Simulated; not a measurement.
# CH2B (quartet): one geometry, many settings at distance B1–H3 = 1.104 Å

What do other methods and options give for CH2B (quartet) at this geometry, and how long do they take?

Program: an electronic-structure code, Gaussian basis. Level of theory: the settings change from run to run. These are calculated values, not measurements.

16 further runs of the same task are left out: 1 for a mislabelled method, 11 that didn't finish, 4 set aside as unsound or not needed.

### Step 1. The geometry

The geometry derives from a PBE0/def2-TZVP stationary point (not a proven minimum). One bond is set to the value named and the two fragments are kept rigid.

4 atoms, charge 0, spin multiplicity 4.

Atoms are counted from 1 here; the program's logs count them from 0.

Bond lengths: B1–C2 1.527 Å, B1–H3 1.104 Å, C2–H4 1.092 Å. Angles: C2–B1–H3 121.6°, B1–C2–H4 134.8°.

### Step 2. CASSCF(3,4)/STO-3G

Input file in.yaml:

```yaml
crystal:
  periodic: [false, false, false]
  atoms:
    - {symbol: B, position_ang: [0.000000, -0.101478, 0.804676]}
    - {symbol: C, position_ang: [0.000000, -0.041220, -0.720974]}
    - {symbol: H, position_ang: [0.000000, 0.815586, 1.419338]}
    - {symbol: H, position_ang: [0.000000, 0.764030, -1.458968]}
basis:
  gaussian: {orbitals: STO-3G}
magnetization: {spin_polarized: false, initial_magnetization: 3}
correlation: {active_space: {window: {electrons: 3, orbitals: 4}, states: [{multiplicity: 4, weights: [0.5, 1, 0.5, 1]}]}}
scf: {lower_state_search: off}
```

Started as:

```
dft run in.yaml --threads 1 --pin off --events-out ev --progress --plain --max-ram 2393MiB
```

The program printed:

```text
Functional definition: HF
  name "HF"
  cite "Fock, Z. Phys. 61, 126 (1930) doi:10.1007/BF01340294"
  parent pbe
  exchange = exact_x
  correlation = 0
these checks for a lower state are left out or cut short: stability, starts, cluster_reference, orbital_swaps, neighbouring_geometries, increment
186 factors; integrals over basis functions are off by at most 2.1e-8 eV
mean field evaluation 1: about -1705.5163 eV, gradient 1.0e1 eV
mean field evaluation 2: about -1705.5480 eV, gradient 1.0e1 eV
mean field evaluation 4: about -1707.0627 eV, gradient 8.5e-1 eV
mean field evaluation 8: about -1707.0774 eV, gradient 6.2e-3 eV
mean field -1707.07740226 eV, -62.7339374344 hartree, gradient 8.6e-6 eV, S^2 3.750000; 0 other end points of the search recorded, 0 dependent functions left out
reference -1707.07740226 eV, -62.7339374344 hartree; 8, 5 occupied and 4, 7 virtual orbitals, 186 factors
state -1706.71590096 eV, -62.7206525068 hartree
state -1703.11176760 eV, -62.5882030488 hartree
state -1699.11968656 eV, -62.4414967764 hartree
state -1698.78465072 eV, -62.4291844365 hartree
Total energy: -1701.60473736 eV, -62.5328207090 hartree
Checks for a lower state left out: stability, starts, cluster_reference, orbital_swaps, neighbouring_geometries, increment
```

Run time: 0.06 s. Hardware: 1 thread of Arm Neoverse V2, shared host.

From the report: 4 determinants; active occupations (of the averaged states) 0.83, 0.83, 0.67, 0.67.

### Step 3. CCSDT(Q) on UHF/STO-3G

Edit in.yaml of step 2 so:

```diff
@@ -9,4 +9,4 @@
   gaussian: {orbitals: STO-3G}
-magnetization: {spin_polarized: false, initial_magnetization: 3}
-correlation: {active_space: {window: {electrons: 3, orbitals: 4}, states: [{multiplicity: 4, weights: [0.5, 1, 0.5, 1]}]}}
+magnetization: {spin_polarized: true, initial_magnetization: 3}
+correlation: {method: ccsdt_q, electrons: valence}
 scf: {lower_state_search: off}
```

Launched as before.

The program printed, shortened:

```text
Functional definition: HF
  name "HF"
  cite "Fock, Z. Phys. 61, 126 (1930) doi:10.1007/BF01340294"
  parent pbe
[...]
186 factors; integrals over basis functions are off by at most 2.1e-8 eV
[...]
mean field -1707.16009457 eV, -62.7369763208 hartree, gradient 2.0e-6 eV, S^2 3.759020; 0 other end points of the search recorded, 0 dependent functions left out
2 core orbitals not correlated: weight in the atoms' cores, before any rotation towards them, 1.000 or more for the frozen orbitals, at most 0.000 for the correlated occupied ones
reference -1707.16009457 eV, -62.7369763208 hartree; 6, 3 occupied and 4, 7 virtual orbitals, 186 factors
second order -1.16973504 eV of doubles, -0.00000000 eV of singles
cycle   1  -1.51355904 eV  change   -3.4e-1 eV  update   5.2e-2
[...]
cycle  13  -1.78671589 eV  change   -5.0e-7 eV  update   6.1e-7
perturbative correction -0.00047080 eV, -0.0000173016 hartree
Total energy: -1708.94728126 eV, -62.8026542204 hartree
Checks for a lower state left out: stability, starts, cluster_reference, orbital_swaps, neighbouring_geometries, increment
```

Run time: 1 s. Hardware: 1 thread of Arm Neoverse V2, shared host.

From the report: ⟨S²⟩ of the determinant 3.759 (pure quartet: 3.75); correlation -1.7872 eV; T1 0.016; largest double amplitude 0.04.

### Step 4. HF/cc-pVDZ

Edit in.yaml of step 3 so:

```diff
@@ -8,5 +8,5 @@
 basis:
-  gaussian: {orbitals: STO-3G}
+  gaussian: {orbitals: cc-pVDZ, fitting: {mean_field: def2-universal-jkfit}}
 magnetization: {spin_polarized: true, initial_magnetization: 3}
-correlation: {method: ccsdt_q, electrons: valence}
-scf: {lower_state_search: off}
+hamiltonian: {xc: hf}
+output: {orbitals: {seedname: orbitals}}
```

Launched as before.

The program printed:

```text
Functional definition: HF
  name "HF"
  cite "Fock, Z. Phys. 61, 126 (1930) doi:10.1007/BF01340294"
  parent pbe
  exchange = exact_x
  correlation = 0
186 factors; integrals over basis functions are off by at most 2.6e-1 eV
mean field evaluation 1: about -1727.8666 eV, gradient 1.0e1 eV
mean field evaluation 2: about -1729.0437 eV, gradient 4.0e0 eV
mean field evaluation 4: about -1729.3148 eV, gradient 5.2e-1 eV
mean field evaluation 8: about -1729.3222 eV, gradient 2.1e-5 eV
mean field -1729.32223307 eV, -63.5514198885 hartree, gradient 2.1e-5 eV, S^2 3.759717; 0 other end points of the search recorded, 0 dependent functions left out
reference -1729.32223307 eV, -63.5514198885 hartree; 8, 5 occupied and 30, 33 virtual orbitals, 186 factors
Total energy: -1729.32223307 eV, -63.5514198885 hartree
```

Run time: 0.09 s. Hardware: 1 thread of Arm Neoverse V2, shared host.

From the report: ⟨S²⟩ of the determinant 3.760 (pure quartet: 3.75).

### Step 5. BCCD(T) on UHF/cc-pVDZ

Edit in.yaml of step 4 so:

```diff
@@ -8,5 +8,6 @@
 basis:
-  gaussian: {orbitals: cc-pVDZ, fitting: {mean_field: def2-universal-jkfit}}
+  gaussian: {orbitals: cc-pVDZ}
 magnetization: {spin_polarized: true, initial_magnetization: 3}
-hamiltonian: {xc: hf}
-output: {orbitals: {seedname: orbitals}}
+correlation: {method: bccd_t, electrons: outside_noble_gas}
+scf: {lower_state_search: off}
+output: {forces: true}
```

Same command.

The program printed, shortened:

```text
Functional definition: HF
  name "HF"
  cite "Fock, Z. Phys. 61, 126 (1930) doi:10.1007/BF01340294"
  parent pbe
[...]
352 factors; integrals over basis functions are off by at most 9.7e-4 eV
[...]
mean field -1729.32246279 eV, -63.5514283305 hartree, gradient 2.3e-6 eV, S^2 3.759719; 0 other end points of the search recorded, 0 dependent functions left out
2 core orbitals not correlated: weight in the atoms' cores, before any rotation towards them, 1.000 or more for the frozen orbitals, at most 0.000 for the correlated occupied ones
reference -1729.32246279 eV, -63.5514283305 hartree; 6, 3 occupied and 30, 33 virtual orbitals, 352 factors
second order -3.81852599 eV of doubles, -0.00000000 eV of singles
cycle   1  -4.44253154 eV  change   -6.2e-1 eV  update   5.4e-2
[...]
cycle  13  -4.65957473 eV  change    1.3e-6 eV  update   7.5e-7
perturbative correction -0.11105872 eV, -0.0040813328 hartree
[...]
Total energy: -1734.09309624 eV, -63.7267458762 hartree
Atom 0 at     0.000000    -0.101478     0.804676 Å, force    -0.000000    -2.769491    -1.119163 eV/Å
Atom 1 at     0.000000    -0.041220    -0.720974 Å, force    -0.000000    -0.509674    -0.569022 eV/Å
Atom 2 at     0.000000     0.815586     1.419338 Å, force     0.000000     2.840264     1.998243 eV/Å
Atom 3 at     0.000000     0.764030    -1.458968 Å, force     0.000000     0.438900    -0.310057 eV/Å
Dipole moment:    -0.000000     0.210696    -0.182301 e Å
Checks for a lower state left out: starts, cluster_reference, orbital_swaps, neighbouring_geometries, increment
```

Run time: 1.7 s. Hardware: 1 thread of Arm Neoverse V2, shared host.

From the report: ⟨S²⟩ of the determinant 3.760 (pure quartet: 3.75); correlation -4.7706 eV; largest double amplitude 0.02.

### Step 6. MP2 on UHF/cc-pVDZ

Edit in.yaml of step 5 so:

```diff
@@ -10,4 +10,2 @@
 magnetization: {spin_polarized: true, initial_magnetization: 3}
-correlation: {method: bccd_t, electrons: outside_noble_gas}
-scf: {lower_state_search: off}
-output: {forces: true}
+correlation: {method: mp2, electrons: outside_noble_gas}
```

Launched as before.

The program printed:

```text
Functional definition: HF
  name "HF"
  cite "Fock, Z. Phys. 61, 126 (1930) doi:10.1007/BF01340294"
  parent pbe
  exchange = exact_x
  correlation = 0
352 factors; integrals over basis functions are off by at most 9.7e-4 eV
mean field evaluation 1: about -1727.8660 eV, gradient 1.0e1 eV
mean field evaluation 2: about -1727.8671 eV, gradient 1.0e1 eV
mean field evaluation 4: about -1729.2911 eV, gradient 1.1e0 eV
mean field evaluation 8: about -1729.3224 eV, gradient 6.6e-2 eV
mean field -1729.32246279 eV, -63.5514283305 hartree, gradient 2.3e-6 eV, S^2 3.759719; 0 other end points of the search recorded, 0 dependent functions left out
2 core orbitals not correlated: weight in the atoms' cores, before any rotation towards them, 1.000 or more for the frozen orbitals, at most 0.000 for the correlated occupied ones
reference -1729.32246279 eV, -63.5514283305 hartree; 6, 3 occupied and 30, 33 virtual orbitals, 352 factors
second order -3.81852599 eV of doubles, -0.00000000 eV of singles
Total energy: -1733.14098878 eV, -63.6917565724 hartree
```

Wall time 0.15 s (1 thread of Arm Neoverse V2, shared host).

From the report: ⟨S²⟩ of the determinant 3.760 (pure quartet: 3.75).

### Step 7. MP2 on ROHF/6-31G*

Edit in.yaml of step 6 so:

```diff
@@ -8,4 +8,5 @@
 basis:
-  gaussian: {orbitals: cc-pVDZ}
-magnetization: {spin_polarized: true, initial_magnetization: 3}
+  gaussian: {orbitals: "6-31G*"}
+magnetization: {spin_polarized: false, initial_magnetization: 3}
 correlation: {method: mp2, electrons: outside_noble_gas}
+accuracy: high
```

The command is unchanged.

The program printed:

```text
Functional definition: HF
  name "HF"
  cite "Fock, Z. Phys. 61, 126 (1930) doi:10.1007/BF01340294"
  parent pbe
  exchange = exact_x
  correlation = 0
700 factors; integrals over basis functions are off by at most 3.2e-9 eV
mean field evaluation 1: about -1727.5536 eV, gradient 1.2e1 eV
mean field evaluation 2: about -1727.5559 eV, gradient 1.2e1 eV
mean field evaluation 4: about -1729.0336 eV, gradient 9.8e-1 eV
mean field evaluation 8: about -1729.0508 eV, gradient 9.3e-4 eV
mean field -1729.05079712 eV, -63.5414448013 hartree, gradient 6.9e-8 eV, S^2 3.750000; 0 other end points of the search recorded, 0 dependent functions left out
mean field evaluation 16: about -1727.7175 eV, gradient 1.1e1 eV
2 core orbitals not correlated: weight in the atoms' cores, before any rotation towards them, 1.000 or more for the frozen orbitals, at most 0.000 for the correlated occupied ones
reference -1729.05079712 eV, -63.5414448013 hartree; 6, 3 occupied and 26, 29 virtual orbitals, 700 factors
second order -3.58788591 eV of doubles, -0.07264269 eV of singles
Total energy: -1732.71132572 eV, -63.6759667462 hartree
```

It took 0.24 s on 1 thread of Arm Neoverse V2, shared host.

### Step 8. BCCD(T) on UHF/def2-mTZVP

Edit in.yaml of step 7 so:

```diff
@@ -8,5 +8,5 @@
 basis:
-  gaussian: {orbitals: "6-31G*"}
-magnetization: {spin_polarized: false, initial_magnetization: 3}
-correlation: {method: mp2, electrons: outside_noble_gas}
-accuracy: high
+  gaussian: {orbitals: def2-mTZVP}
+magnetization: {spin_polarized: true, initial_magnetization: 3}
+correlation: {method: bccd_t, electrons: outside_noble_gas, diis_vectors: 4}
+output: {forces: true}
```

The command is unchanged.

The program printed, shortened:

```text
Functional definition: HF
  name "HF"
  cite "Fock, Z. Phys. 61, 126 (1930) doi:10.1007/BF01340294"
  parent pbe
[...]
424 factors; integrals over basis functions are off by at most 1.1e-3 eV
[...]
mean field -1729.62673257 eV, -63.5626100389 hartree, gradient 4.7e-6 eV, S^2 3.759722; 1 other end points of the search recorded, 0 dependent functions left out
determinant -1729.62673257 eV, -63.5626100389 hartree, with singles and doubles -1734.01843329 eV, -63.7240020635 hartree
determinant -1726.95701755 eV, -63.4644998214 hartree, with singles and doubles -1731.51643591 eV, -63.6320553555 hartree
2 core orbitals not correlated: weight in the atoms' cores, before any rotation towards them, 1.000 or more for the frozen orbitals, at most 0.000 for the correlated occupied ones
reference -1729.62673257 eV, -63.5626100389 hartree; 6, 3 occupied and 36, 39 virtual orbitals, 424 factors
second order -3.67335332 eV of doubles, -0.00000000 eV of singles
cycle   1  -4.38961931 eV  change   -1.8e-1 eV  update   2.0e-2
[...]
cycle  12  -4.40683147 eV  change   -2.6e-7 eV  update   8.6e-7
perturbative correction -0.12643017 eV, -0.0046462229 hartree
[...]
Total energy: -1734.15999421 eV, -63.7292043314 hartree
Atom 0 at     0.000000    -0.101478     0.804676 Å, force    -0.000000    -2.178671    -1.367311 eV/Å
Atom 1 at     0.000000    -0.041220    -0.720974 Å, force     0.000000    -0.131330    -0.227217 eV/Å
Atom 2 at     0.000000     0.815586     1.419338 Å, force     0.000000     2.250139     1.581719 eV/Å
Atom 3 at     0.000000     0.764030    -1.458968 Å, force     0.000000     0.059862     0.012809 eV/Å
Dipole moment:     0.000000     0.247091    -0.165601 e Å
```

Wall time 3 s (1 thread of Arm Neoverse V2, shared host).

From the report: ⟨S²⟩ of the determinant 3.760 (pure quartet: 3.75); correlation -4.5333 eV; largest double amplitude 0.02.

### Step 9. CCSD(T)/cc-pVDZ

Edit in.yaml of step 8 so:

```diff
@@ -8,5 +8,6 @@
 basis:
-  gaussian: {orbitals: def2-mTZVP}
-magnetization: {spin_polarized: true, initial_magnetization: 3}
-correlation: {method: bccd_t, electrons: outside_noble_gas, diis_vectors: 4}
+  gaussian: {orbitals: cc-pVDZ}
+magnetization: {spin_polarized: false, initial_magnetization: 3}
+hamiltonian: {xc: {name: PBE0}}
+correlation: {method: ccsd_t, electrons: outside_noble_gas, diis_vectors: 4}
 output: {forces: true}
```

Launched as before.

The program printed, shortened:

```text
Functional definition: PBE0
  name "PBE0"
  cite "Adamo & Barone, J. Chem. Phys. 110, 6158 (1999) doi:10.1063/1.478522"
  cite "Perdew, Burke & Ernzerhof, Phys. Rev. Lett. 77, 3865 (1996) doi:10.1103/PhysRevLett.77.3865"
  parent pbe
[...]
352 factors; integrals over basis functions are off by at most 9.7e-4 eV
[...]
mean field -1737.07409594 eV, -63.8362955945 hartree, gradient 6.2e-6 eV, S^2 3.750000; 0 other end points of the search recorded, 0 dependent functions left out
2 core orbitals not correlated: weight in the atoms' cores, before any rotation towards them, 1.000 or more for the frozen orbitals, at most 0.000 for the correlated occupied ones
reference -1729.00588067 eV, -63.5397941523 hartree; 6, 3 occupied and 30, 33 virtual orbitals, 352 factors
second order -4.03574962 eV of doubles, -0.18228712 eV of singles
cycle   1  -4.76520852 eV  change   -5.5e-1 eV  update   4.7e-2
[...]
cycle  13  -4.94706577 eV  change    4.3e-7 eV  update   5.4e-7
perturbative correction -0.11512969 eV, -0.0042309380 hartree
[...]
Total energy: -1734.06807613 eV, -63.7258264042 hartree
Atom 0 at     0.000000    -0.101478     0.804676 Å, force    -0.000000    -2.770590    -1.115085 eV/Å
Atom 1 at     0.000000    -0.041220    -0.720974 Å, force     0.000000    -0.512543    -0.570473 eV/Å
Atom 2 at     0.000000     0.815586     1.419338 Å, force    -0.000000     2.841031     1.997534 eV/Å
Atom 3 at     0.000000     0.764030    -1.458968 Å, force    -0.000000     0.442102    -0.311976 eV/Å
Dipole moment:     0.000000     0.210663    -0.182168 e Å
```

It took 2.3 s on 1 thread of Arm Neoverse V2, shared host.

From the report: correlation -5.0622 eV; T1 0.017; largest double amplitude 0.02. The orbitals are Kohn-Sham ones, so correlation energy and T1 don't compare with those on Hartree-Fock orbitals.

### Step 10. BCCD(T)/6-31++G**

Edit in.yaml of step 9 so:

```diff
@@ -8,6 +8,8 @@
 basis:
-  gaussian: {orbitals: cc-pVDZ}
+  gaussian: {orbitals: "6-31++G**"}
 magnetization: {spin_polarized: false, initial_magnetization: 3}
-hamiltonian: {xc: {name: PBE0}}
-correlation: {method: ccsd_t, electrons: outside_noble_gas, diis_vectors: 4}
+hamiltonian: {xc: {name: r2SCAN}}
+correlation: {method: bccd_t, electrons: outside_noble_gas}
+accuracy: high
+scf: {lower_state_search: off}
 output: {forces: true}
```

Same command.

The program printed, shortened:

```text
Functional definition: r2SCAN
  name "r2SCAN"
  cite "Furness, Kaplan, Ning, Perdew & Sun, J. Phys. Chem. Lett. 11, 8208 (2020) doi:10.1021/acs.jpclett.0c02405"
  cite "Furness, Kaplan, Ning, Perdew & Sun, J. Phys. Chem. Lett. 11, 9248 (2020) doi:10.1021/acs.jpclett.0c03077"
  parent r2scan
[...]
985 factors; integrals over basis functions are off by at most 3.1e-9 eV
[...]
mean field -1738.41049088 eV, -63.8854072030 hartree, gradient 1.9e-8 eV, S^2 3.750000; 0 other end points of the search recorded, 0 dependent functions left out
2 core orbitals not correlated: weight in the atoms' cores, before any rotation towards them, 1.000 or more for the frozen orbitals, at most 0.000 for the correlated occupied ones
reference -1728.99712410 eV, -63.5394723545 hartree; 6, 3 occupied and 42, 45 virtual orbitals, 985 factors
second order -4.16858750 eV of doubles, -0.19728407 eV of singles
cycle   1  -4.84924928 eV  change   -4.8e-1 eV  update   4.6e-2
[...]
cycle  23  -5.01648147 eV  change   5.0e-10 eV  update  6.7e-10
perturbative correction -0.12138027 eV, -0.0044606425 hartree
[...]
Total energy: -1734.13498584 eV, -63.7282852907 hartree
Atom 0 at     0.000000    -0.101478     0.804676 Å, force    -0.000000    -2.225006    -1.198497 eV/Å
Atom 1 at     0.000000    -0.041220    -0.720974 Å, force     0.000000    -0.090425    -0.509225 eV/Å
Atom 2 at     0.000000     0.815586     1.419338 Å, force     0.000000     2.305171     1.634588 eV/Å
Atom 3 at     0.000000     0.764030    -1.458968 Å, force    -0.000000     0.010259     0.073134 eV/Å
Dipole moment:     0.000000     0.230040    -0.163065 e Å
Checks for a lower state left out: starts, cluster_reference, orbital_swaps, neighbouring_geometries, increment
```

Wall time 21 s (1 thread of Arm Neoverse V2, shared host); peak memory 0.45 GiB.

From the report: correlation -5.1379 eV; largest double amplitude 0.02.

### Step 11. All runs side by side

Where basis and cores are those of an earlier UCCSDT(Q)/cc-pVDZ run (-1734.1214 eV), and the state is the same kind, the miss against it is given.

| level | correlated | functions | energy (eV) | from UCCSDT(Q) (meV) | time |
| --- | --- | --- | --- | --- | --- |
| CASSCF(3,4)/STO-3G (mean of several states) |  | 12 | -1701.6047 |  | 0.06 s |
| CCSDT(Q) on UHF/STO-3G | valence | 12 | -1708.9473 |  | 1 s |
| HF/cc-pVDZ |  | 38 | -1729.3222 | 4799.2 | 0.09 s |
| BCCD(T) on UHF/cc-pVDZ | outside noble gas | 38 | -1734.0931 | 28.3 | 1.7 s |
| MP2 on UHF/cc-pVDZ | outside noble gas | 38 | -1733.1410 | 980.4 | 0.15 s |
| MP2 on ROHF/6-31G* | outside noble gas | 34 | -1732.7113 |  | 0.24 s |
| BCCD(T) on UHF/def2-mTZVP | outside noble gas | 44 | -1734.1600 |  | 3 s |
| CCSD(T)/cc-pVDZ (on PBE0 orbitals) | outside noble gas | 38 | -1734.0681 | 53.4 | 2.3 s |
| BCCD(T)/6-31++G** (on r2SCAN orbitals) | outside noble gas | 50 | -1734.1350 |  | 21 s |

### Step 12. Outcome

```
quantity                                                value
    runs                                                    9
quickest  CASSCF(3,4)/STO-3G (mean of several states), 0.06 s
 slowest         BCCD(T)/6-31++G** (on r2SCAN orbitals), 21 s
```

Total energies in different bases, with other cores or another treatment of relativity can't be set against each other. BCCD(T)/6-31++G** (on r2SCAN orbitals) took 342 times as long as CASSCF(3,4)/STO-3G (mean of several states); the jobs differ in more than the method. Among the correlated runs with a miss given, it spans +28 to +980 meV. Hartree-Fock, CASSCF and CASCI lack dynamic correlation by design. Cores frozen from Kohn-Sham orbitals shift the total energy.
